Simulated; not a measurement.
**P⁴⁺ in [Ne] 3s1: an all-electron calculation**

Aim: the levels, the sizes of the orbitals and the parts of the energy of the phosphorus ion P4+.

Method: scalar-relativistic Kohn-Sham, exchange-only r2SCAN, spin-polarised, spherical densities, finite nucleus; open shells are filled with parallel spins first. Code: a radial shooting solver on a logarithmic mesh, Libxc functionals.

## (1) Starting point

```
element            : phosphorus (Z = 15)
charge             : +4
electrons          : 11
configuration      : [Ne] 3s1
nuclear rms radius : 3.1889 fm
```

Outer shells as boxes (Hund's rule):

P⁴⁺
```
[Ne] core
3s [↑ ]
```

## (2) The run

Input:

```text
Z 15
configuration [Ne] 3s1 3p0 4s0 3d0 4f0
relativity scalar-relativistic
functional r2scan,
spin polarised
nucleus finite rms 3.1889 fm
c 137.035999084
```

Q: Predict the outcome of this run.

The runs gave:

```
                        quantity                   value
                    total energy      -337.59683 hartree
exchange-correlation share of it                  6.34 %
                            −T/E                  1.0046
          highest occupied level       3s up, -59.347 eV
    most extended occupied level  3s up, <r> = 1.61 bohr
 radius at density 0.001 e/bohr³               2.76 bohr
    maxima of the radial density                       2
         ionisation energy, NIST        65.025 (exp.) eV
```

**Reading.** 3 principal shells are occupied and 2 maxima appear in the radial density; where shells overlap, one shows as a shoulder or not at all. −T/E is 1.005: with relativity the kinetic term as defined here no longer equals −E. Minus the highest eigenvalue, 59.347 eV, is 91 % of the tabulated ionisation energy (65.025 eV). 

**Sources of the measured values.**

NIST reports: ionisation energy of P⁴⁺ 65.0251 eV.

Cost: the run behind this took 0.18 s (wall time) on one thread (processor not recorded).
